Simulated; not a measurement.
Problem. ZrS₂ (CdI2 type, P-3m1) is relaxed with r²SCAN+D4 (plane waves, PAW). What lattice parameters of the conventional cell result?

Solution. a = 3.680 Å, c = 5.933 Å.

Problem. Give the free coordinates with the occupied sites.

Solution. In one choice of origin and axes:

| atom | site | symmetry | x | y | z |
|---|---|---|---|---|---|
| Zr | 1a | -3m. | 0.0000 | 0.0000 | 0.0000 |
| S | 2d | 3m. | 0.3333 | 0.6667 | 0.2424 |

Problem. Is it a metal or does it have a gap at this level?

Solution. A gap of 1.26 eV, indirect.

Measured, for comparison: gap (eV) 1.70 [fundamental, indirect; temperature not stated; as given in Miłosz Rybak, Tomasz Woźniak, Magdalena Birowska et al., Nanomaterials (2022), arXiv:2210.12074] against 1.26; a (Å) 3.662 [temperature not stated; as given in Torbjörn Björkman, The Journal of Chemical Physics (2014), arXiv:1406.2436] against 3.680; c (Å) 5.805 [temperature not stated; as given in Torbjörn Björkman, The Journal of Chemical Physics (2014), arXiv:1406.2436] against 5.933. The calculation is for a static lattice.

The r²SCAN+D4 relaxation kept the symmetry of its start. No spin polarisation was allowed. Spin–orbit coupling is left out wherever it is not named.

Potentials: the later of the program's two PAW sets.
